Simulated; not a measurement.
With r²SCAN (plane waves, PAW), SnSe2 in the CdI2 type structure (P-3m1) relaxes to a = 3.841 Å, c = 6.527 Å. Sn has 6 nearest neighbours from 2.72 Å (octahedral); Se has 3 nearest neighbours from 2.72 Å (trigonal pyramidal). Against the elements it lies at -0.43 eV/atom, with no fitted shifts.

It is gapped at this level: 1.00 eV (indirect).

Measured, for comparison: gap (eV) 0.98 [indirect; temperature not stated; as given in Joseph M. Gonzalez, Ivan I. Oleynik, Physical review. B. (2016), arXiv:1609.04381] against 1.00 (no spin–orbit coupling); c (Å) 6.140 [temperature not stated; as given in Joseph M. Gonzalez, Ivan I. Oleynik, Physical review. B. (2016), arXiv:1609.04381] against 6.527; ΔH_f (eV/atom) -0.43 [room temperature; 298 K; as given in Yubo Zhang, Daniil A. Kitchaev, Julia Yang et al., npj Computational Materials (2018), doi:10.1038/s41524-018-0065-z] against -0.43. The calculation is for a static lattice.

Symmetry was held in the r²SCAN relaxation. A crystal of weakly bound layers computed without a dispersion correction: the cell and the soft elastic constants depend strongly on that. The references are the lowest solids computed at this level, not always the standard phases. Spin–orbit coupling is left out wherever it is not named.

Potentials: the earlier of the program's two PAW sets. The files were generated under PBE; for other functionals the program regenerates the frozen cores, and for LDA and PBEsol the local potential too.
